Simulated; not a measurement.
**PF2 (doublet): correlated methods under varied settings at a displaced geometry (v1)**

What do other methods and options give for PF2 (doublet) at this geometry, and how long do they take?

Program: an electronic-structure code, Gaussian basis. Level of theory: the settings change from run to run. These are calculated values, not measurements.

20 further runs of the same task are left out: 11 that didn't finish, 9 set aside as unsound or not needed.

### 1 What is computed

The geometry is a PBE0/def2-TZVP stationary point (not a proven minimum) with its atoms shifted at random (size 0.040 Å).

3 atoms, charge 0, spin multiplicity 2.

Atoms are counted from 1 here; the program's logs count them from 0.

Bond lengths: F1–P2 1.582 Å, P2–F3 1.580 Å. Angles: F1–P2–F3 102.1°.

### 2 CASSCF(1,4)/cc-pVDZ

Contents of in.yaml:

```yaml
crystal:
  periodic: [false, false, false]
  atoms:
    - {symbol: F, position_ang: [-0.012608, -0.467918, 1.222031]}
    - {symbol: P, position_ang: [-0.013442, 0.547537, 0.008666]}
    - {symbol: F, position_ang: [0.034522, -0.424750, -1.236159]}
basis:
  gaussian: {orbitals: cc-pVDZ, fitting: {mean_field: def2-universal-jkfit}}
magnetization: {spin_polarized: false, initial_magnetization: 1}
correlation: {active_space: {window: {electrons: 1, orbitals: 4}}}
```

Run with:

```sh
$ dft run in.yaml --threads 1 --pin off --events-out ev --progress --plain --max-ram 2393MiB
```

The log of the run:

```text
Functional definition: HF
  name "HF"
  cite "Fock, Z. Phys. 61, 126 (1930) doi:10.1007/BF01340294"
  parent pbe
  exchange = exact_x
  correlation = 0
282 factors; integrals over basis functions are off by at most 1.8e-1 eV
mean field evaluation 1: about -14682.6214 eV, gradient 2.8e1 eV
mean field evaluation 2: about -14683.6410 eV, gradient 1.7e1 eV
mean field evaluation 4: about -14684.1440 eV, gradient 4.9e-1 eV
mean field -14684.14538448 eV, -539.6323896084 hartree, gradient 8.2e-7 eV, S^2 0.750000; 0 other end points of the search recorded, 0 dependent functions left out
reference -14684.14538448 eV, -539.6323896084 hartree; 17, 16 occupied and 29, 30 virtual orbitals, 282 factors
state -14684.14538448 eV, -539.6323896084 hartree
Total energy: -14684.14538448 eV, -539.6323896084 hartree
```

Run time: 3.2 s. Hardware: 1 thread of Intel Xeon at 2.50GHz, shared host.

From the report: 4 determinants; active occupations 1.00, 0.00, 0.00, 0.00. With so small a space the active step adds no correlation: the energy is the mean field's.

### 3 CASSCF(1,3)/cc-pVDZ

Contents of in.yaml:

```yaml
crystal:
  periodic: [false, false, false]
  atoms:
    - {symbol: F, position_ang: [-0.012608, -0.467918, 1.222031]}
    - {symbol: P, position_ang: [-0.013442, 0.547537, 0.008666]}
    - {symbol: F, position_ang: [0.034522, -0.424750, -1.236159]}
basis:
  gaussian: {orbitals: cc-pVDZ}
magnetization: {spin_polarized: false, initial_magnetization: 1}
hamiltonian: {pseudopotentials: {relativity: none}}
correlation: {active_space: {window: {electrons: 1, orbitals: 3}}}
accuracy: high
output: {forces: true}
```

The command is unchanged.

The log of the run:

```text
Functional definition: HF
  name "HF"
  cite "Fock, Z. Phys. 61, 126 (1930) doi:10.1007/BF01340294"
  parent pbe
  exchange = exact_x
  correlation = 0
914 factors; integrals over basis functions are off by at most 3.2e-9 eV
mean field evaluation 1: about -14682.5681 eV, gradient 2.8e1 eV
mean field evaluation 2: about -14682.6107 eV, gradient 2.8e1 eV
mean field evaluation 4: about -14684.1295 eV, gradient 2.1e0 eV
mean field evaluation 8: about -14684.1484 eV, gradient 1.2e-1 eV
mean field evaluation 16: about -14684.1485 eV, gradient 2.2e-8 eV
mean field -14684.14854491 eV, -539.6325057519 hartree, gradient 2.2e-8 eV, S^2 0.750000; 0 other end points of the search recorded, 0 dependent functions left out
reference -14684.14854491 eV, -539.6325057519 hartree; 17, 16 occupied and 29, 30 virtual orbitals, 914 factors
state -14684.14854491 eV, -539.6325057519 hartree
the calculation of the forces begins
Total energy: -14684.14854491 eV, -539.6325057519 hartree
Atom 0 at    -0.012608    -0.467918     1.222031 Å, force     0.013043    -1.010233     0.583969 eV/Å
Atom 1 at    -0.013442     0.547537     0.008666 Å, force    -0.051415     2.046648     0.092135 eV/Å
Atom 2 at     0.034522    -0.424750    -1.236159 Å, force     0.038372    -1.036415    -0.676104 eV/Å
Dipole moment:    -0.007161     0.293149     0.002822 e Å
```

Wall time 7.5 s (1 thread of Intel Xeon at 2.50GHz, shared host).

From the report: 3 determinants; active occupations 1.00, 0.00, 0.00. With so small a space the active step adds no correlation: the energy is the mean field's.

### 4 CISD/cc-pVDZ

Edit in.yaml of step 3 so:

```diff
@@ -9,5 +9,3 @@
 magnetization: {spin_polarized: false, initial_magnetization: 1}
-hamiltonian: {pseudopotentials: {relativity: none}}
-correlation: {active_space: {window: {electrons: 1, orbitals: 3}}}
-accuracy: high
-output: {forces: true}
+correlation: {active_space: {ras: {orbitals: [9, 1, 29], electrons: 19, max_holes: 2, max_particles: 2}, fixed_orbitals: true}}
+scf: {lower_state_search: light}
```

Same command.

The log of the run:

```text
Functional definition: HF
  name "HF"
  cite "Fock, Z. Phys. 61, 126 (1930) doi:10.1007/BF01340294"
  parent pbe
  exchange = exact_x
  correlation = 0
452 factors; integrals over basis functions are off by at most 5.1e-4 eV
mean field evaluation 1: about -14682.5706 eV, gradient 2.8e1 eV
mean field evaluation 2: about -14682.6126 eV, gradient 2.8e1 eV
mean field evaluation 4: about -14684.1288 eV, gradient 2.1e0 eV
mean field evaluation 8: about -14684.1482 eV, gradient 1.1e-1 eV
mean field -14684.14833447 eV, -539.6324980187 hartree, gradient 2.6e-6 eV, S^2 0.750000; 0 other end points of the search recorded, 0 dependent functions left out
reference -14684.14833447 eV, -539.6324980187 hartree; 17, 16 occupied and 29, 30 virtual orbitals, 452 factors
state -14696.13236676 eV, -540.0729030820 hartree
Total energy: -14696.13236676 eV, -540.0729030820 hartree
```

It took 49 s on 1 thread of Intel Xeon at 2.50GHz, shared host.

From the report: 90,392 determinants.

### 5 CCSDT(Q) on UHF/6-31G

Contents of in.yaml:

```yaml
crystal:
  periodic: [false, false, false]
  atoms:
    - {symbol: F, position_ang: [-0.012608, -0.467918, 1.222031]}
    - {symbol: P, position_ang: [-0.013442, 0.547537, 0.008666]}
    - {symbol: F, position_ang: [0.034522, -0.424750, -1.236159]}
basis:
  gaussian: {orbitals: 6-31G}
magnetization: {spin_polarized: true, initial_magnetization: 1}
correlation: {method: ccsdt_q, electrons: outside_noble_gas, diis_vectors: 1}
accuracy: high
```

Launched as before.

The log of the run:

```text
Functional definition: HF
  name "HF"
  cite "Fock, Z. Phys. 61, 126 (1930) doi:10.1007/BF01340294"
  parent pbe
  exchange = exact_x
  correlation = 0
600 factors; integrals over basis functions are off by at most 3.0e-9 eV
mean field evaluation 1: about -14678.7917 eV, gradient 1.9e1 eV
mean field evaluation 2: about -14678.9980 eV, gradient 1.9e1 eV
mean field evaluation 4: about -14680.5868 eV, gradient 1.4e0 eV
mean field evaluation 8: about -14680.6292 eV, gradient 5.6e-2 eV
mean field evaluation 16: about -14680.6294 eV, gradient 1.3e-8 eV
mean field -14680.62936882 eV, -539.5031784162 hartree, gradient 6.5e-8 eV, S^2 0.756386; 0 other end points of the search recorded, 0 dependent functions left out
7 core orbitals not correlated: weight in the atoms' cores, before any rotation towards them, 1.000 or more for the frozen orbitals, at most 0.000 for the correlated occupied ones
reference -14680.62936882 eV, -539.5031784162 hartree; 10, 9 occupied and 14, 15 virtual orbitals, 600 factors
second order -7.93340860 eV of doubles, -0.00000000 eV of singles
cycle   1  -7.68287509 eV  change    2.5e-1 eV  update   9.4e-2
cycle   2  -7.98332084 eV  change   -3.0e-1 eV  update   4.8e-2
cycle   3  -8.06029855 eV  change   -7.7e-2 eV  update   2.0e-2
cycle   4  -8.12565476 eV  change   -6.5e-2 eV  update   1.0e-2
cycle   5  -8.12435987 eV  change    1.3e-3 eV  update   7.0e-3
cycle   6  -8.13697927 eV  change   -1.3e-2 eV  update   4.3e-3
cycle   7  -8.13927801 eV  change   -2.3e-3 eV  update   2.3e-3
cycle   8  -8.14481486 eV  change   -5.5e-3 eV  update   1.3e-3
cycle   9  -8.14390602 eV  change    9.1e-4 eV  update   9.1e-4
cycle  10  -8.14533130 eV  change   -1.4e-3 eV  update   5.8e-4
cycle  11  -8.14547142 eV  change   -1.4e-4 eV  update   3.2e-4
cycle  12  -8.14606650 eV  change   -6.0e-4 eV  update   1.9e-4
cycle  13  -8.14592224 eV  change    1.4e-4 eV  update   1.3e-4
cycle  14  -8.14610517 eV  change   -1.8e-4 eV  update   8.6e-5
cycle  15  -8.14611429 eV  change   -9.1e-6 eV  update   4.6e-5
cycle  16  -8.14618726 eV  change   -7.3e-5 eV  update   2.9e-5
cycle  17  -8.14616260 eV  change    2.5e-5 eV  update   1.9e-5
cycle  18  -8.14618779 eV  change   -2.5e-5 eV  update   1.3e-5
cycle  19  -8.14618756 eV  change    2.3e-7 eV  update   7.0e-6
cycle  20  -8.14619658 eV  change   -9.0e-6 eV  update   4.5e-6
cycle  21  -8.14619200 eV  change    4.6e-6 eV  update   2.9e-6
cycle  22  -8.14619578 eV  change   -3.8e-6 eV  update   2.1e-6
cycle  23  -8.14619552 eV  change    2.6e-7 eV  update   1.1e-6
cycle  24  -8.14619668 eV  change   -1.2e-6 eV  update   7.3e-7
cycle  25  -8.14619582 eV  change    8.6e-7 eV  update   4.6e-7
cycle  26  -8.14619642 eV  change   -6.1e-7 eV  update   3.4e-7
cycle  27  -8.14619637 eV  change    5.0e-8 eV  update   1.8e-7
cycle  28  -8.14619650 eV  change   -1.3e-7 eV  update   1.2e-7
cycle  29  -8.14619639 eV  change    1.1e-7 eV  update   7.4e-8
cycle  30  -8.14619646 eV  change   -7.8e-8 eV  update   5.2e-8
cycle  31  -8.14619645 eV  change    1.7e-8 eV  update   3.0e-8
cycle  32  -8.14619644 eV  change    1.0e-8 eV  update   2.4e-8
cycle  33  -8.14619644 eV  change   -8.3e-9 eV  update   1.5e-8
cycle  34  -8.14619644 eV  change    6.8e-9 eV  update   7.7e-9
cycle  35  -8.14619644 eV  change   -7.2e-9 eV  update   3.7e-9
cycle  36  -8.14619644 eV  change    1.9e-9 eV  update   2.4e-9
perturbative correction -0.02614206 eV, -0.0009607029 hartree
Total energy: -14688.80170732 eV, -539.8035063167 hartree
```

Wall time 52 s (1 thread of Intel Xeon at 2.50GHz, shared host); peak memory 0.44 GiB.

From the report: ⟨S²⟩ of the determinant 0.756 (pure doublet: 0.75); correlation -8.1723 eV; T1 0.015; largest double amplitude 0.07.

### 6 CCSD on UHF/cc-pVDZ

Edit in.yaml of step 5 so:

```diff
@@ -7,5 +7,5 @@
 basis:
-  gaussian: {orbitals: 6-31G}
+  gaussian: {orbitals: cc-pVDZ}
 magnetization: {spin_polarized: true, initial_magnetization: 1}
-correlation: {method: ccsdt_q, electrons: outside_noble_gas, diis_vectors: 1}
-accuracy: high
+correlation: {method: ccsd, electrons: all}
+output: {forces: true}
```

Launched as before.

The log of the run:

```text
Functional definition: HF
  name "HF"
  cite "Fock, Z. Phys. 61, 126 (1930) doi:10.1007/BF01340294"
  parent pbe
  exchange = exact_x
  correlation = 0
452 factors; integrals over basis functions are off by at most 5.1e-4 eV
mean field evaluation 1: about -14682.6117 eV, gradient 2.0e1 eV
mean field evaluation 2: about -14682.6550 eV, gradient 2.0e1 eV
mean field evaluation 4: about -14684.2576 eV, gradient 1.9e0 eV
mean field evaluation 8: about -14684.3043 eV, gradient 2.7e-1 eV
mean field evaluation 16: about -14684.3058 eV, gradient 1.5e-6 eV
mean field -14684.30584253 eV, -539.6382863330 hartree, gradient 1.5e-6 eV, S^2 0.773758; 0 other end points of the search recorded, 0 dependent functions left out
reference -14684.30584253 eV, -539.6382863330 hartree; 17, 16 occupied and 29, 30 virtual orbitals, 452 factors
second order -12.96360752 eV of doubles, -0.00000000 eV of singles
cycle   1  -12.92150529 eV  change    4.2e-2 eV  update   9.2e-2
cycle   2  -13.24318847 eV  change   -3.2e-1 eV  update   3.0e-2
cycle   3  -13.34817461 eV  change   -1.0e-1 eV  update   1.8e-2
cycle   4  -13.34117686 eV  change    7.0e-3 eV  update   5.1e-3
cycle   5  -13.34009700 eV  change    1.1e-3 eV  update   2.1e-3
cycle   6  -13.34119517 eV  change   -1.1e-3 eV  update   6.4e-4
cycle   7  -13.34114405 eV  change    5.1e-5 eV  update   2.1e-4
cycle   8  -13.34113840 eV  change    5.6e-6 eV  update   7.6e-5
cycle   9  -13.34117236 eV  change   -3.4e-5 eV  update   2.7e-5
cycle  10  -13.34117139 eV  change    9.7e-7 eV  update   8.8e-6
cycle  11  -13.34117679 eV  change   -5.4e-6 eV  update   3.7e-6
cycle  12  -13.34117756 eV  change   -7.8e-7 eV  update   9.8e-7
the calculation of the forces begins
Total energy: -14697.64702009 eV, -540.1285655655 hartree
Atom 0 at    -0.012608    -0.467918     1.222031 Å, force     0.009639    -1.461606     1.315902 eV/Å
Atom 1 at    -0.013442     0.547537     0.008666 Å, force    -0.073050     2.925680     0.108876 eV/Å
Atom 2 at     0.034522    -0.424750    -1.236159 Å, force     0.063411    -1.464074    -1.424778 eV/Å
Dipole moment:    -0.005815     0.238189     0.002101 e Å
```

Run time: 25 s. Hardware: 1 thread of Intel Xeon at 2.50GHz, shared host.

From the report: ⟨S²⟩ of the determinant 0.774 (pure doublet: 0.75); correlation -13.3412 eV; T1 0.013; largest double amplitude 0.06.

### 7 CASSCF(3,5)/cc-pVDZ

Edit in.yaml of step 6 so:

```diff
@@ -8,4 +8,3 @@
   gaussian: {orbitals: cc-pVDZ}
-magnetization: {spin_polarized: true, initial_magnetization: 1}
-correlation: {method: ccsd, electrons: all}
-output: {forces: true}
+magnetization: {spin_polarized: false, initial_magnetization: 1}
+correlation: {active_space: {window: {electrons: 3, orbitals: 5}}}
```

Same command.

The log of the run:

```text
Functional definition: HF
  name "HF"
  cite "Fock, Z. Phys. 61, 126 (1930) doi:10.1007/BF01340294"
  parent pbe
  exchange = exact_x
  correlation = 0
452 factors; integrals over basis functions are off by at most 5.1e-4 eV
mean field evaluation 1: about -14682.5706 eV, gradient 2.8e1 eV
mean field evaluation 2: about -14682.6126 eV, gradient 2.8e1 eV
mean field evaluation 4: about -14684.1288 eV, gradient 2.1e0 eV
mean field evaluation 8: about -14684.1482 eV, gradient 1.1e-1 eV
mean field -14684.14833447 eV, -539.6324980187 hartree, gradient 2.6e-6 eV, S^2 0.750000; 0 other end points of the search recorded, 0 dependent functions left out
reference -14684.14833447 eV, -539.6324980187 hartree; 17, 16 occupied and 29, 30 virtual orbitals, 452 factors
state -14685.01181666 eV, -539.6642304039 hartree
Total energy: -14685.01181666 eV, -539.6642304039 hartree
```

It took 9.5 s on 1 thread of Intel Xeon at 2.50GHz, shared host.

From the report: 50 determinants; active occupations 1.95, 1.00, 0.02, 0.02, 0.01.

### 8 NEVPT4(SD)(7,6)/STO-3G

Edit in.yaml of step 7 so:

```diff
@@ -7,4 +7,4 @@
 basis:
-  gaussian: {orbitals: cc-pVDZ}
+  gaussian: {orbitals: STO-3G}
 magnetization: {spin_polarized: false, initial_magnetization: 1}
-correlation: {active_space: {window: {electrons: 3, orbitals: 5}}}
+correlation: {method: fic_nevpt4_sd, electrons: outside_noble_gas, active_space: {window: {electrons: 7, orbitals: 6}}}
```

Same command.

The log of the run:

```text
Functional definition: HF
  name "HF"
  cite "Fock, Z. Phys. 61, 126 (1930) doi:10.1007/BF01340294"
  parent pbe
  exchange = exact_x
  correlation = 0
238 factors; integrals over basis functions are off by at most 1.3e-5 eV
mean field evaluation 1: about -14500.8280 eV, gradient 1.8e1 eV
mean field evaluation 2: about -14500.9040 eV, gradient 1.8e1 eV
mean field evaluation 4: about -14502.4621 eV, gradient 1.6e0 eV
mean field evaluation 8: about -14502.4889 eV, gradient 2.3e-6 eV
mean field -14502.48885457 eV, -532.9566352655 hartree, gradient 1.2e-6 eV, S^2 0.750000; 0 other end points of the search recorded, 0 dependent functions left out
reference -14502.48885457 eV, -532.9566352655 hartree; 17, 16 occupied and 2, 3 virtual orbitals, 238 factors
state -14503.88309403 eV, -533.0078726205 hartree
state -14503.88309403 eV, -533.0078726205 hartree; corrected -14504.55189248 eV, -533.0324505104 hartree
state -14503.88256973 eV, -533.0078533528 hartree
state -14503.88256973 eV, -533.0078533528 hartree; corrected -14504.55207739 eV, -533.0324573054 hartree
state -14503.88256973 eV, -533.0078533528 hartree; corrected -14504.55207739 eV, -533.0324573054 hartree
the orbitals are reached from a further start. From the first start the search ends at -14503.88303588 eV, -533.0078704837 hartree
WARN: the results are in doubt because another end's mean lies 0.001 eV lower, and its corrected mean 0.000 eV higher
Total energy: -14504.55207739 eV, -533.0324573054 hartree
In doubt: another end's mean lies 0.001 eV lower, and its corrected mean 0.000 eV higher
```

Wall time 3.8 s (1 thread of Intel Xeon at 2.50GHz, shared host).

From the report: 148 determinants; active occupations 1.99, 1.97, 1.96, 1.01, 0.04, 0.03. The program marks this result as in doubt; its last lines say why.

### 9 HF/cc-pVDZ

Contents of in.yaml:

```yaml
crystal:
  periodic: [false, false, false]
  atoms:
    - {symbol: F, position_ang: [-0.012608, -0.467918, 1.222031]}
    - {symbol: P, position_ang: [-0.013442, 0.547537, 0.008666]}
    - {symbol: F, position_ang: [0.034522, -0.424750, -1.236159]}
basis:
  gaussian: {orbitals: cc-pVDZ}
magnetization: {spin_polarized: false, initial_magnetization: 1}
hamiltonian: {xc: hf}
output: {orbitals: {seedname: orbitals}}
```

Launched as before.

The log of the run:

```text
Functional definition: HF
  name "HF"
  cite "Fock, Z. Phys. 61, 126 (1930) doi:10.1007/BF01340294"
  parent pbe
  exchange = exact_x
  correlation = 0
452 factors; integrals over basis functions are off by at most 5.1e-4 eV
mean field evaluation 1: about -14682.5706 eV, gradient 2.8e1 eV
mean field evaluation 2: about -14682.6126 eV, gradient 2.8e1 eV
mean field evaluation 4: about -14684.1288 eV, gradient 2.1e0 eV
mean field evaluation 8: about -14684.1482 eV, gradient 1.1e-1 eV
mean field evaluation 16: about -14582.3659 eV, gradient 1.0e2 eV
mean field -14684.14833447 eV, -539.6324980187 hartree, gradient 3.5e-5 eV, S^2 0.750000; 0 other end points of the search recorded, 0 dependent functions left out
reference -14684.14833447 eV, -539.6324980187 hartree; 17, 16 occupied and 29, 30 virtual orbitals, 452 factors
Total energy: -14684.14833447 eV, -539.6324980187 hartree
```

It took 1.5 s on 1 thread of Intel Xeon at 2.50GHz, shared host.

### 10 CCSD/def2-SVP

Contents of in.yaml:

```yaml
crystal:
  periodic: [false, false, false]
  atoms:
    - {symbol: F, position_ang: [-0.012608, -0.467918, 1.222031]}
    - {symbol: P, position_ang: [-0.013442, 0.547537, 0.008666]}
    - {symbol: F, position_ang: [0.034522, -0.424750, -1.236159]}
basis:
  gaussian: {orbitals: def2-SVP}
magnetization: {spin_polarized: true, initial_magnetization: 1}
hamiltonian: {xc: {name: PBE}}
correlation: {method: ccsd, electrons: outside_noble_gas}
```

Launched as before.

The log of the run:

```text
Functional definition: PBE
  name "PBE"
  cite "Perdew, Burke & Ernzerhof, Phys. Rev. Lett. 77, 3865 (1996) doi:10.1103/PhysRevLett.77.3865"
  parent pbe
  parameter kappa = 0.804
  parameter beta = 0.06672455060314922
  exchange = pbe_x(kappa = kappa, mu = beta*pi^2/3)
  correlation = pbe_c(beta = beta)
416 factors; integrals over basis functions are off by at most 8.8e-4 eV
mean field evaluation 1: about -14704.0696 eV, gradient 2.6e1 eV
mean field evaluation 2: about -14704.0710 eV, gradient 2.6e1 eV
mean field evaluation 4: about -14706.0062 eV, gradient 2.5e0 eV
mean field evaluation 8: about -14706.0436 eV, gradient 9.6e-2 eV
mean field evaluation 16: about -14706.0436 eV, gradient 5.3e-6 eV
mean field -14706.04364524 eV, -540.4371358480 hartree, gradient 5.3e-6 eV, S^2 0.753258; 0 other end points of the search recorded, 0 dependent functions left out
7 core orbitals not correlated: weight in the atoms' cores, before any rotation towards them, 1.000 or more for the frozen orbitals, at most 0.000 for the correlated occupied ones
reference -14675.86700911 eV, -539.3281649249 hartree; 10, 9 occupied and 29, 30 virtual orbitals, 416 factors
second order -13.44671412 eV of doubles, -0.71105388 eV of singles
cycle   1  -13.20266925 eV  change    9.2e-1 eV  update   1.2e-1
cycle   2  -13.66281178 eV  change   -4.6e-1 eV  update   5.6e-2
cycle   3  -13.76727959 eV  change   -1.0e-1 eV  update   9.6e-3
cycle   4  -13.77332970 eV  change   -6.1e-3 eV  update   3.6e-3
cycle   5  -13.77442960 eV  change   -1.1e-3 eV  update   1.5e-3
cycle   6  -13.77508797 eV  change   -6.6e-4 eV  update   5.1e-4
cycle   7  -13.77500149 eV  change    8.6e-5 eV  update   1.6e-4
cycle   8  -13.77497900 eV  change    2.2e-5 eV  update   5.0e-5
cycle   9  -13.77498004 eV  change   -1.0e-6 eV  update   2.0e-5
Total energy: -14689.64198915 eV, -539.8343861043 hartree
```

Wall time 4.7 s (1 thread of Intel Xeon at 2.50GHz, shared host).

From the report: ⟨S²⟩ of the determinant 0.753 (pure doublet: 0.75); correlation -13.7750 eV; T1 0.018; largest double amplitude 0.07. The orbitals are Kohn-Sham ones, so correlation energy and T1 don't compare with those on Hartree-Fock orbitals.

### 11 All runs side by side

Where basis and cores are those of an earlier UCCSDT(Q)/cc-pVDZ run (-14697.6627 eV), and the state is the same kind, the miss against it is given. † marks a result that the program doubts.

```csv
level,correlated,functions,energy (eV),from UCCSDT(Q) (meV),time
"CASSCF(1,4)/cc-pVDZ",,46,-14684.1454,13517.3,3.2 s
"CASSCF(1,3)/cc-pVDZ",,46,-14684.1485,,7.5 s
CISD/cc-pVDZ,valence,46,-14696.1324,,49 s
CCSDT(Q) on UHF/6-31G,outside noble gas,31,-14688.8017,,52 s
CCSD on UHF/cc-pVDZ,all,46,-14697.6470,,25 s
"CASSCF(3,5)/cc-pVDZ",,46,-14685.0118,12650.9,9.5 s
"NEVPT4(SD)(7,6)/STO-3G †",outside noble gas,19,-14504.5521,,3.8 s
HF/cc-pVDZ,,46,-14684.1483,13514.3,1.5 s
CCSD/def2-SVP (on PBE orbitals),outside noble gas,46,-14689.6420,,4.7 s
```

### 12 Outcome

```
quantity                        value
    runs                            9
quickest            HF/cc-pVDZ, 1.5 s
 slowest  CCSDT(Q) on UHF/6-31G, 52 s
```

In words: Total energies in different bases, with other cores or another treatment of relativity can't be set against each other. CCSDT(Q) on UHF/6-31G took 34 times as long as HF/cc-pVDZ; the jobs differ in more than the method. Hartree-Fock, CASSCF and CASCI lack dynamic correlation by design.
